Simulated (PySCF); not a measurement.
**H2O (water): levels of theory compared**

Aim: a comparison of 5 runs (HF/def2-SVP, wB97X/STO-3G, B3LYP/6-31G*, M06-2X/cc-pVDZ, PBE0/6-311G**) of H2O (water). The job is set up through a Python script.

Program for the calculation: PySCF 2.14.0.

**Experimental background.**

The water molecule has been measured as vapour, isolated in solid neon, and enclosed singly in $\mathrm{C_{60}}$, where the cage alters its properties.

Infrared absorption of solid $\mathrm{H_2O@C_{60}}$ at 5 K puts the bending fundamental $\nu_2$ at $1569.2\ \mathrm{cm^{-1}}$ for ortho and $1571.0\ \mathrm{cm^{-1}}$ for para water, and the symmetric stretch $\nu_1$ at $3573.2$ and $3573.7\ \mathrm{cm^{-1}}$ respectively [2]. The antisymmetric stretch $\nu_3$, an average of two rovibrational lines, is $3659.6\ \mathrm{cm^{-1}}$ [2]. Combination bands lie at $5205.2$ ($\nu_2+\nu_3$), $6716.6$ ($2\nu_2+\nu_3$, 10 K) and $7065.8\ \mathrm{cm^{-1}}$ ($\nu_1+\nu_3$) [2]. The overtones $2\nu_2$, $3105.5\ \mathrm{cm^{-1}}$ at 10 K, and $2\nu_1$, $7027.0\ \mathrm{cm^{-1}}$, are estimates from para lines less their rotational energy [2]. Relative to free water, the cage lowers the bend and its overtone by 1.6% and the other frequencies by about 2.4% [2]. In solid neon at 6.5 K, a water band in the bending region appears at $1595.9\ \mathrm{cm^{-1}}$ [3]. Anharmonicity places the fundamentals of free water below its harmonic wavenumbers, by roughly $180\ \mathrm{cm^{-1}}$ for the stretches and $50\ \mathrm{cm^{-1}}$ for the bend, and the cage shift is additional.

The caged molecule also absorbs at $110\ \mathrm{cm^{-1}}$ through quantised motion of its centre of mass [2]. Fitted ground-state rotational constants, which absorb translation–rotation coupling, are $A=24.15\pm0.17$, $B=15.3\pm0.8$ and $C=8.48\pm0.07\ \mathrm{cm^{-1}}$ [2]. The dipole moment is $0.50\pm0.05$ D from infrared intensities, against $0.51\pm0.05$ D from earlier dielectric measurements [2]. Both are about a quarter of the free-molecule value, a reduction ascribed to the opposing dipole induced in the cage [2].

For $\mathrm{H_2{}^{17}O}$ vapour at 0.1–0.3 Pa, Lamb-dip spectroscopy gives $216698971.73\pm0.02$ MHz for the $1_{11}\leftarrow0_{00}$ line of the $(200)\leftarrow(000)$ overtone, with hyperfine structure removed [4]. This is a single rovibrational line, not the band origin. The $^{17}\mathrm{O}$ quadrupole coupling constants in the excited (200) state are $\chi_{aa}=-8.86\pm0.09$ and $\chi_{bb}=-1.86\pm0.14$ MHz, with $3\sigma$ uncertainties [4].

Electron impact gives an appearance energy of $12.6\pm0.5$ eV for $\mathrm{H_2O^+}$, measured on residual water from a copper carboxylate sample [5]. Emission from excited $\mathrm{H_2O^+}$ in high bending levels begins at $15.8\pm0.3$ eV, compared with an earlier $15.0\pm0.5$ eV [1]; these are not lowest ionisation energies.

Dissociation to $\mathrm{OH}(A\,^2\Sigma^+)$ has an emission threshold of $9.4\pm0.3$ eV, just above the thermochemical minimum, while an earlier measurement gave $9.0\pm0.3$ eV [1]. The two agree within their uncertainties. Balmer-$\alpha$ emission from the hydrogen fragment starts at $17.74\pm0.3$ eV, and emission from $\mathrm{OH^+}(A\,^3\Pi)$ at about $23.0\pm0.3$ eV [1]. The latter exceeds its thermochemical minimum by more than 1 eV, so it is better read as an onset of detectable emission than as a reaction energy.

Sources

[1] "Diagnostics of collisions between electrons and water molecules in near-ultraviolet and visible wavelengths" (2019, arXiv:1909.08878)
[2] "Infrared spectroscopy of endohedral water in C$_{60}$" (2021, arXiv:2102.06389)
[3] "Separate silicate and carbonaceous solids formed from mixed atomic and molecular species diffusing in neon ice" (2020, arXiv:2002.10728)
[4] "Hyperfine-Resolved Near-Infrared Spectra of H217O" (2021, doi:10.1021/acs.jpca.1c05681)
[5] "Electron interaction with copper(II) carboxylate compounds" (2018, doi:10.3762/bjnano.9.38)

The runs below aren't set against these values.

### 1 The structure to begin with

H2O: 3 atoms, total charge 0, spin state singlet. As SMILES, `O`. The shape is that of a PBE0-D4/def2-TZVP optimisation.

Bond lengths: O1–H2 0.960 Å, O1–H3 0.960 Å. Angles: H2–O1–H3 105.1°.

### 2 Energy and gradient at HF/def2-SVP (run 1)

run.py

```python
import pyscf.grad
from pyscf import gto

mol = gto.M(
    atom='''
O     -0.302700     0.200200    -0.140600
H      0.466500     0.548400     0.315300
H     -0.163800    -0.748600    -0.174700
''',
    max_memory=1860,
    spin=0,
    basis='def2-svp',
    verbose=4,
)

mf = mol.RHF()
mf.conv_tol = 1e-10
mf.kernel()
if not mf.converged:
    mf = mf.newton().run(mf.mo_coeff, mf.mo_occ)

e_final = mf.e_tot
print('E(%s) = %.9f' % ('HF', e_final))
grad = mf.Gradients().kernel()
dip = mf.dip_moment()
pop, q = mf.mulliken_pop()
```

Run with:

```console
$ OMP_NUM_THREADS=1 python run.py
```

Standard output:

```text
PySCF version 2.14.0

[... 55 lines left out ...]
converged SCF energy = -75.9608783003131
[... 10 lines left out ...]
Dipole moment(X, Y, Z, Debye):  1.65395, -1.09392,  0.76823
[... 28 lines left out ...]
charge of    2H =      0.17555
```

Run time: 2 s. Hardware: 1 thread of Intel Xeon at 2.50GHz (Skylake/Cascade Lake), shared host; peak memory 0.12 GiB.

### 3 Energy and forces at wB97X/STO-3G (run 2)

input.py

```python
from pyscf import gto, dft

system = gto.M(
    atom=[
    ('O', (-0.302700, 0.200200, -0.140600)),
    ('H', (0.466500, 0.548400, 0.315300)),
    ('H', (-0.163800, -0.748600, -0.174700)),
],
    spin=0,
    max_memory=1860,
    basis='sto-3g',
    verbose=3,
)

mf = dft.RKS(system)
mf.xc = 'wb97x'
mf.grids.level = 5
mf.conv_tol = 1e-10
mf.kernel()
if not mf.converged:
    mf = mf.newton().run(mf.mo_coeff, mf.mo_occ)

energy = mf.e_tot
print('E(%s) = %.9f' % ('WB97X', energy))
grad = mf.nuc_grad_method().kernel()
dip = mf.dip_moment()
pop, q = mf.mulliken_pop()
```

Run with:

```console
$ OMP_NUM_THREADS=1 python input.py
```

Standard output:

```text
converged SCF energy = -75.3068895955423
E(WB97X) = -75.306889596
--------------- RKS gradients ---------------
         x                y                z
0 O     0.0767138220    -0.0507932723     0.0356252673
1 H    -0.0547157650    -0.0083018810    -0.0305391193
2 H    -0.0220016757     0.0590992862    -0.0050908252
----------------------------------------------
Dipole moment(X, Y, Z, Debye):  1.31226, -0.86798,  0.60952
 ** Mulliken pop  **
pop of  0 O 1s            1.99734
pop of  0 O 2s            1.84275
pop of  0 O 2px           1.50944
pop of  0 O 2py           1.18372
pop of  0 O 2pz           1.83258
pop of  1 H 1s            0.81710
pop of  2 H 1s            0.81708
 ** Mulliken atomic charges  **
charge of    0O =     -0.36582
charge of    1H =      0.18290
charge of    2H =      0.18292
```

Wall time 5.1 s (1 thread of Intel Xeon at 2.50GHz (Skylake/Cascade Lake), shared host); peak memory 0.18 GiB.

### 4 Energy and gradient at B3LYP/6-31G(d) (spherical functions) (run 3)

run.py

```python
import pyscf.grad
from pyscf import gto, dft

mol = gto.Mole()
mol.atom = '''
O   -0.302700   0.200200  -0.140600
H    0.466500   0.548400   0.315300
H   -0.163800  -0.748600  -0.174700
'''
mol.verbose = 4
mol.max_memory = 1860
mol.charge = 0
mol.basis = '6-31g*'
mol.build()

calc0 = dft.RKS(mol)
calc0.xc = 'b3lyp'
calc0.conv_tol = 1e-10
calc0.grids.level = 5
calc0.kernel()
if not calc0.converged:
    calc0 = calc0.newton().run(calc0.mo_coeff, calc0.mo_occ)

e_tot = calc0.e_tot
print(f'total energy: {e_tot:.8f} hartree')
grad = calc0.Gradients().kernel()
calc0.analyze()
```

Run with:

```console
$ OMP_NUM_THREADS=1 python run.py
```

Standard output:

```text
PySCF version 2.14.0

[... 65 lines left out ...]
converged SCF energy = -76.4068553472714
[... 15 lines left out ...]
Two-electron Energy =                   37.527294462231708
[... 6 lines left out ...]
MO #3   energy= -0.522268434845632 occ= 2
[... 4 lines left out ...]
MO #8   energy= 0.782468091296146  occ= 0
[... 4 lines left out ...]
MO #13  energy= 1.38326551595083   occ= 0
[... 4 lines left out ...]
MO #18  energy= 2.59558055586382   occ= 0
[... 24 lines left out ...]
Dipole moment(X, Y, Z, Debye):  1.60634, -1.06245,  0.74612
```

It took 4.5 s on 1 thread of Intel Xeon at 2.50GHz (Skylake/Cascade Lake), shared host; peak memory 0.26 GiB.

Run 4 isn't shown in full; the table further down has it.

### 5 Energy and forces at PBE0/6-311G(d,p) (run 5)

calc.py

```python
import pyscf.grad
from pyscf import gto, dft

molecule = gto.M(
    atom='O -0.302700 0.200200 -0.140600; H 0.466500 0.548400 0.315300; H -0.163800 -0.748600 -0.174700',
    basis='6-311g**',
    max_memory=1860,
    verbose=4,
    charge=0,
)

mf = dft.RKS(molecule, xc='pbe0')
mf.grids.level = 5
mf.conv_tol = 1e-10
mf.kernel()
if not mf.converged:
    mf = mf.newton().run(mf.mo_coeff, mf.mo_occ)

e_final = mf.e_tot
print('E(%s) = %.9f' % ('PBE0', e_final))
grad = mf.Gradients().kernel()
mf.analyze()
```

Run with:

```console
$ OMP_NUM_THREADS=1 python calc.py
```

Standard output:

```text
PySCF version 2.14.0

[... 79 lines left out ...]
Total Energy =                         -76.362405875681787
[... 8 lines left out ...]
MO #2   energy= -1.0275520994994   occ= 2
[... 6 lines left out ...]
MO #9   energy= 0.438865193229052  occ= 0
[... 6 lines left out ...]
MO #16  energy= 1.47866341490962   occ= 0
[... 6 lines left out ...]
MO #23  energy= 3.17848345854128   occ= 0
[... 6 lines left out ...]
MO #30  energy= 49.9862123387722   occ= 0
[... 36 lines left out ...]
Dipole moment(X, Y, Z, Debye):  1.60836, -1.06378,  0.74706
```

It took 6 s on 1 thread of Intel Xeon at 2.50GHz (Skylake/Cascade Lake), shared host; peak memory 0.35 GiB.

### 6 Overview of the runs

```tsv
run	level	integration grid	energy (Eh)	dipole moment (D)	HOMO energy (eV)	LUMO energy (eV)	wall time
1	HF/def2-SVP	–	-75.960878	2.13	-13.54	4.79	2 s
2	wB97X/STO-3G	5	-75.306890	1.69	-6.90	12.74	5.1 s
3	B3LYP/6-31G* (spherical functions)	5	-76.406855	2.07	-7.90	1.85	4.5 s
4	M06-2X/cc-pVDZ	5	-76.388632	1.95	-10.13	2.62	6.6 s
5	PBE0/6-311G**	5	-76.362406	2.07	-8.47	1.29	6 s
```

### 7 Outcome

```
                       quantity         value
            run 5: total energy  -76.36241 Eh
           run 5: dipole moment        2.07 D
             run 5: HOMO energy      -8.47 eV
             run 5: LUMO energy       1.29 eV
           run 5: HOMO–LUMO gap       9.75 eV
run 5: largest force on an atom    0.143 eV/Å
```

What this shows: The dipole moment (its size) runs from 1.69 D (wB97X/STO-3G) to 2.13 D (HF/def2-SVP). The two ends differ in method and basis. The HOMO–LUMO gap runs from 9.75 eV (PBE0/6-311G**) to 19.64 eV (wB97X/STO-3G). Totals of different functionals can't be ranked against each other. In run 2 the basis is minimal, so the values are rough. All runs together took 24 s, the longest 6.6 s.
